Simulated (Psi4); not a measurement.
# C3H6O (acetone) at B3LYP/cc-pVDZ

Aim: the vertical ionisation energy of C3H6O (acetone) at B3LYP/cc-pVDZ, from 2 runs. 

Program for the calculation: Psi4 1.11.

1 further run of the same task is left out (set aside as unsound or not needed).

**Measured values to compare with.**

NIST CCCBDB quotes, for the gas: dipole moment 2.88 D.

The runs below are set against these values where they give the same quantity.

### Step 1. The molecule

C3H6O: 10 atoms, total charge 0, spin state singlet. SMILES: `CC(C)=O`. Geometry: relaxed at PBE0-D4/def2-TZVP.

Bond lengths: C1–C2 1.506 Å, C2–C3 1.506 Å, C2–O4 1.206 Å, C1–H5 1.093 Å, C1–H6 1.094 Å, C1–H7 1.088 Å, C3–H8 1.094 Å, C3–H9 1.088 Å, C3–H10 1.093 Å. Some angles: C1–C2–C3 116.4°, C1–C2–O4 121.8°, C3–C2–O4 121.8°, C2–C1–H5 110.6°, C2–C1–H6 109.7°, C2–C1–H7 110.1°, C2–C3–H8 109.7°, C2–C3–H9 110.1°, C2–C3–H10 110.6°, H5–C1–H6 106.8°.

### Step 2. A single-point energy at B3LYP/cc-pVDZ

Contents of c3h6o.py:

```python
import psi4

psi4.set_memory('1600 MB')
psi4.set_num_threads(1)
psi4.set_output_file('psi4.out', False)

molecule = psi4.geometry("""
C
C 1 1.506179
C 2 1.506189 1 116.35719
O 2 1.205609 1 121.81998 3 -179.99153
H 1 1.093376 2 110.61036 4 126.77407
H 1 1.09418 5 106.7608 2 -119.2902
H 1 1.088323 5 110.0755 6 -118.78294
H 3 1.09417 2 109.69708 4 -115.83878
H 3 1.088269 8 109.524 2 -120.98692
H 3 1.093422 9 110.06509 8 117.08016
symmetry c1
""")

psi4.set_options({
    'basis': 'cc-pVDZ',
    'reference': 'rks',
    'puream': True,
    'e_convergence': 1e-09,
    'd_convergence': 1e-08,
    'scf_type': 'pk',
    'dft_radial_points': 99,
    'dft_spherical_points': 590,
})

result, w = psi4.energy("B3LYP", return_wfn=True)
print('E =', round(result, 9))
for k, v in sorted(psi4.core.scalar_variables().items()):
    print(f'{k:45s} {v:18.10f}')
```

Started as:

```bash
python c3h6o.py
```

psi4.out (excerpt; [...] marks lines left out):

```text
[...]
  Running in c1 symmetry.
[...]
  Nuclear repulsion =  119.918717726116711
[...]
  Multiplicity = 1
[...]
  Nalpha       = 16
  Nbeta        = 16
[...]
    Number of basis functions: 86
[...]
   @RKS iter   1:  -192.82477686779652   -2.69022e-01   9.58218e-03 DIIS/ADIIS
[...]
   @RKS iter  11:  -193.16360241827610   -6.53699e-13   2.75368e-09 DIIS
[...]
    Orbital Energies [Eh]
    ---------------------
    Doubly Occupied:
       1A    -19.126649     2A    -10.273245     3A    -10.190748
       4A    -10.190721     5A     -1.043826     6A     -0.772803
       7A     -0.713096     8A     -0.532119     9A     -0.461899
      10A     -0.461645    11A     -0.451124    12A     -0.403815
      13A     -0.395250    14A     -0.379919    15A     -0.349767
      16A     -0.245220
[...]
  @RKS Final Energy:  -193.16360241827610
   => Energetics <=
    Nuclear Repulsion Energy =            119.9187177261167108
    One-Electron Energy =                -498.4117304006820177
    Two-Electron Energy =                 207.2716772930403692
    DFT Exchange-Correlation Energy =     -21.9422670367511614
    Empirical Dispersion Energy =           0.0000000000000000
    VV10 Nonlocal Energy =                  0.0000000000000000
    Total Energy =                       -193.1636024182760991
[...]
 Multipole Moments:
 ------------------------------------------------------------------------------------
     Multipole            Electronic (a.u.)      Nuclear  (a.u.)        Total (a.u.)
 ------------------------------------------------------------------------------------
 L = 1.  Multiply by 2.5417464519 to convert [e a0] to [Debye]
 Dipole X            :          0.0001069           -0.0002012           -0.0000942
 Dipole Y            :          3.4099126           -4.3127197           -0.9028071
 Dipole Z            :          2.1160644           -2.6762952           -0.5602308
 Magnitude           :                                                    1.0625061
[...]
```

Standard output:

```text
E = -193.163602418
CURRENT ENERGY                                   -193.1636024183
CURRENT REFERENCE ENERGY                         -193.1636024183
DD SOLVATION ENERGY                                 0.0000000000
DFT FUNCTIONAL TOTAL ENERGY                      -193.1636024183
DFT TOTAL ENERGY                                 -193.1636024183
DFT VV10 ENERGY                                     0.0000000000
DFT XC ENERGY                                     -21.9422670368
GRID ELECTRONS ALPHA                               15.9999999570
GRID ELECTRONS BETA                                15.9999999570
GRID ELECTRONS TOTAL                               31.9999999140
NUCLEAR REPULSION ENERGY                          119.9187177261
ONE-ELECTRON ENERGY                              -498.4117304007
PCM POLARIZATION ENERGY                             0.0000000000
PE ENERGY                                           0.0000000000
SCF ITERATION ENERGY                             -193.1636024183
SCF ITERATIONS                                     11.0000000000
SCF TOTAL ENERGY                                 -193.1636024183
TWO-ELECTRON ENERGY                               207.2716772930
XC GRID RADIAL POINTS                              99.0000000000
XC GRID SPHERICAL POINTS                          590.0000000000
XC GRID TOTAL POINTS                           549781.0000000000
```

Run time: 16 s. Hardware: 1 thread of Intel Xeon 6975P-C (Granite Rapids), shared host; peak memory 1 GiB.

### Step 3. The doublet cation: energy and forces at UB3LYP/cc-pVDZ

Contents of c3h6o.in:

```
memory 1.6 GB

molecule system {
  1 2
  C     -0.763500     0.843700    -0.605500
  C      0.498000     0.046700    -0.400600
  C      0.525100    -0.866200     0.797100
  O      1.435000     0.134800    -1.154100
  H     -1.637300     0.186500    -0.611300
  H     -0.898500     1.540800     0.227000
  H     -0.707800     1.399400    -1.539600
  H     -0.233900    -1.646100     0.683600
  H      1.506700    -1.325600     0.895800
  H      0.276100    -0.314000     1.707400
  symmetry c1
}

set {
  basis                cc-pVDZ
  reference            uks
  puream               true
  e_convergence        1e-09
  d_convergence        1e-08
  scf_type             pk
  dft_radial_points    99
  dft_spherical_points 590
  maxiter              200
}

e, wfn = gradient('b3lyp', return_wfn=True)
oeprop(wfn, 'DIPOLE', 'WIBERG_LOWDIN_INDICES', 'MULLIKEN_CHARGES', title='B3LYP')
```

Started as:

```bash
psi4 c3h6o.in c3h6o.out -n 1
```

c3h6o.out (excerpt; [...] marks lines left out):

```text
[...]
  Running in c1 symmetry.
[...]
  Nuclear repulsion =  119.918713603368218
[...]
  Multiplicity = 2
[...]
  Nalpha       = 16
  Nbeta        = 15
[...]
    Number of basis functions: 86
[...]
   @UKS iter   1:  -192.60356621475177   -4.78115e-02   7.56494e-03 DIIS/ADIIS
[...]
   @UKS iter  14:  -192.81656138963814   -7.10543e-13   2.68561e-09 DIIS
[...]
   @S^2 Observed:                7.557076178E-01
[...]
  @UKS Final Energy:  -192.81656138963814
   => Energetics <=
    Nuclear Repulsion Energy =            119.9187136033682179
    One-Electron Energy =                -489.4004089783477411
    Two-Electron Energy =                 198.2998263429648205
    DFT Exchange-Correlation Energy =     -21.6346923576234715
    Empirical Dispersion Energy =           0.0000000000000000
    VV10 Nonlocal Energy =                  0.0000000000000000
    Total Energy =                       -192.8165613896381387
[...]
  -Total Gradient:
     Atom            X                  Y                   Z
    ------   -----------------  -----------------  -----------------
       1        0.005561231630    -0.012477620945     0.014538503486
       2        0.014727489411     0.001377409468    -0.011861771610
       3       -0.014338130479     0.011631638138    -0.007448470382
       4       -0.003479089932    -0.000320818338     0.002796965728
       5        0.000638520194     0.009127996593    -0.000273508107
       6       -0.005138291999    -0.002621479142    -0.007252340886
       7        0.000463928088    -0.003714920836     0.005338390762
       8        0.005685075729     0.002663462255     0.006808830619
       9       -0.005543036325     0.003260220043    -0.001267455513
      10        0.001422406689    -0.008925874899    -0.001379220271
[...]
 Multipole Moments:
 ------------------------------------------------------------------------------------
     Multipole            Electronic (a.u.)      Nuclear  (a.u.)        Total (a.u.)
 ------------------------------------------------------------------------------------
 L = 1.  Multiply by 2.5417464519 to convert [e a0] to [Debye]
 Dipole X            :          3.1909190           -3.9445644           -0.7536455
 Dipole Y            :          0.2995576           -0.3701609           -0.0706032
 Dipole Z            :         -2.5663184            3.1726176            0.6062993
 Magnitude           :                                                    0.9698274
[...]
```

Run time: 34 s. Hardware: 1 thread of Intel Xeon 6975P-C (Granite Rapids), shared host; peak memory 0.99 GiB.

### Step 4. Summary of results

At B3LYP/cc-pVDZ:

```
                                          quantity          value
                       singlet C3H6O: total energy  -193.16360 Eh
                      singlet C3H6O: dipole moment         2.70 D
                        singlet C3H6O: HOMO energy       -6.67 eV
                        singlet C3H6O: LUMO energy       -0.28 eV
                      singlet C3H6O: HOMO–LUMO gap        6.39 eV
                      doublet cation: total energy  -192.81656 Eh
doublet cation: HOMO energy (highest over α and β)      -16.23 eV
 doublet cation: LUMO energy (lowest over α and β)      -12.20 eV
                              doublet cation: ⟨S²⟩          0.756
          doublet cation: largest force on an atom     1.026 eV/Å
vertical ionisation energy (to the doublet cation)       9.443 eV
```

In words: The vertical ionisation energy comes to 9.44 eV (911 kJ/mol). −ε(HOMO) before ionisation, 6.67 eV, is 2.77 eV below this ionisation energy. At B3LYP/cc-pVDZ: Experiment gives 2.88 D for the dipole moment (NIST CCCBDB), so the computed value is 0.18 D (6 %) too low.
